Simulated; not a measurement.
CsI (CsCl type, space group No. 221) is relaxed with plane-wave PAW PBEsol. What lattice parameters of the conventional cell result?

a = 4.507 Å.

Is it a metal or does it have a gap at this level?

A gap of 3.85 eV, indirect.

Measured, for comparison: gap (eV) 6.20 [temperature not stated; as given in arXiv:cond-mat/9809176] against 3.85. The calculation is for a static lattice.

Space group Pm-3m (CsCl type). Symmetry was held in the PBEsol relaxation. Spin–orbit coupling is left out.

Potentials: the later of the program's two PAW sets.
